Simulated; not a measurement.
**InAs, first-principles data**

InAs:
```cif
data_AsIn
_chemical_formula_sum 'In1 As1'
_space_group_name_H-M_alt 'P 1'
_space_group_IT_number 1
_cell_length_a 4.26076
_cell_length_b 4.26076
_cell_length_c 4.26076
_cell_angle_alpha 60.000
_cell_angle_beta 60.000
_cell_angle_gamma 60.000
loop_
_space_group_symop_operation_xyz
  'x, y, z'
loop_
_atom_site_label
_atom_site_type_symbol
_atom_site_fract_x
_atom_site_fract_y
_atom_site_fract_z
_atom_site_occupancy
In1 In 0.25000 0.25000 0.25000 1
As1 As 0.00000 0.00000 0.00000 1
```

Space group F-43m (No. 216), zinc blende; conventional cell a = 6.026 Å, b = 6.026 Å, c = 6.026 Å, α = 90.00°, β = 90.00°, γ = 90.00°.

Method: the unnamed program at the LDA level (PAW). The cell and atoms are relaxed at this level. Other levels are named where they apply.

### Cell and energy

```json
{
  "volume_per_atom": "27.35 Å³",
  "density": "5.76 g/cm³",
  "Formation energy from the elements (no fitted shifts)": "-0.21 eV/atom"
}
```

### Electronic structure

```json
{
  "electronic_character": "no gap, with almost no states at the Fermi level (zero-gap or semimetallic)",
  "Density of states at the Fermi level": "0.00 states/eV per atom (mean over ±0.08 eV)"
}
```

### Mechanics

```json
{
  "Bulk modulus (Birch–Murnaghan fit)": "60.0 GPa",
  "Pressure derivative B′": "4.7",
  "Elastic constants (relaxed ions, GPa)": "C11 = 84.4, C12 = 47.9, C44 = 37.9",
  "mechanical_stability": "stable (all eigenvalues of C positive)",
  "hill_bulk_and_shear_moduli": "60.0 and 28.3 GPa",
  "Young's modulus": "73.3 GPa",
  "Poisson's ratio": "0.30",
  "debye_temperature_from_the_elastic_constants": "244 K"
}
```

### Phonons

```json
{
 "highest_zone_centre_frequency": "215 cm⁻¹",
 "zone_centre_stability": "no imaginary mode at Γ"
}
```

Measured values beside these (the calculation is for a static lattice, so differences also hold thermal and zero-point effects unless the basis says static lattice):

| quantity | measured | LDA | basis and source |
|---|---|---|---|
| gap (eV) | 0.44 | 0.00 (no spin–orbit coupling) | E0, Γ; static lattice; as given in arXiv:2302.06325 |
| a (Å) | 6.047 | 6.026 | static lattice; 0 K; static lattice: zero-point anharmonic expansion removed; as given in Daniel Mejia-Rodriguez, S. B. Trickey, Physical review. B. (2018), arXiv:1807.09216 |
| B₀ (GPa) | 58.6 | 60.0 | static lattice; 0 K; 0 K value with the zero-point phonon effect removed; as given in Daniel Mejia-Rodriguez, S. B. Trickey, Physical review. B. (2018), arXiv:1807.09216 |
| G_Hill (GPa) | 29.5 | 28.3 | temperature not stated; as given in Cormac Toher, Corey Oses, Jose J. Plata et al., Physical Review Materials (2017), arXiv:1611.05714 |
| C11 (GPa) | 83.3 | 84.4 | temperature not stated; as given in arXiv:1811.08464 |
| C12 (GPa) | 45.0 | 47.9 | temperature not stated; as given in M. Råsander, M. A. Moram, The Journal of Chemical Physics (2015), arXiv:1505.02379 |
| C44 (GPa) | 39.6 | 37.9 | temperature not stated; as given in arXiv:1811.08464 |
| ω_TO (cm⁻¹) | 217 | 215 | room temperature; as given in arXiv:1704.04770 |
| ΔH_f (eV/atom) | -0.31 | -0.21 | room temperature; 298 K; as given in Yubo Zhang, Daniil A. Kitchaev, Julia Yang et al., npj Computational Materials (2018), doi:10.1038/s41524-018-0065-z |

The LDA relaxation kept the symmetry of its start. As this level gives no gap, shear constants depend on the k-mesh and smearing (Fermi–Dirac, 0.1 eV here). As this level gives no gap, phonon frequencies hold no LO–TO term and depend on the k-mesh and smearing (Fermi–Dirac, 0.1 eV here). The references are the lowest solids computed at this level, not always the standard phases. Spin–orbit coupling is left out wherever it is not named.

Potentials: the earlier of the program's two PAW sets. The files were generated under PBE; for other functionals the program regenerates the frozen cores, and for LDA and PBEsol the local potential too.
